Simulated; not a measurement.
System: chalcopyrite CdSnP2. Method: PBEsol-D3(BJ) (plane waves, PAW).

Settings: plane-wave cutoff 520 eV, 8×8×8 k mesh, Fermi–Dirac smearing 0.01 eV, scalar-relativistic PAW data made under PBE.

Cell (relaxed at this level):

```
CELL_PARAMETERS angstrom
     -2.91503     2.91503     5.72389
      2.91503    -2.91503     5.72389
      2.91503     2.91503    -5.72389
ATOMIC_POSITIONS crystal
  Cd 0.00000 0.00000 0.00000
  Cd 0.75000 0.25000 0.50000
  Sn 0.50000 0.50000 0.00000
  Sn 0.25000 0.75000 0.50000
  P  0.87500 0.87183 0.49683
  P  0.12817 0.62500 0.00317
  P  0.37500 0.37817 0.50317
  P  0.62183 0.12500 0.99683
```

### Question
What does this level give for the bulk modulus, band gap and pressure derivative B′ of the bulk modulus?

### Answer

- bulk modulus: 70.4 GPa
- band gap: 0.49 eV
- pressure derivative B′ of the bulk modulus: 4.6

Measured, for comparison: band gap 1.17 eV (temperature not stated, not corrected to a static lattice, direct or pseudo-direct at Γ; as tabulated in Ghosh et al. (2024), arXiv:2401.16805).

Note: the relaxation could not lower the start's symmetry, so the cell can be a saddle point above a distorted one; the bulk modulus comes from volumes at which shape and atoms were relaxed.

Spin–orbit coupling is not included.

Static lattice: no zero-point or thermal effects.

The program is a code for electronic structure.
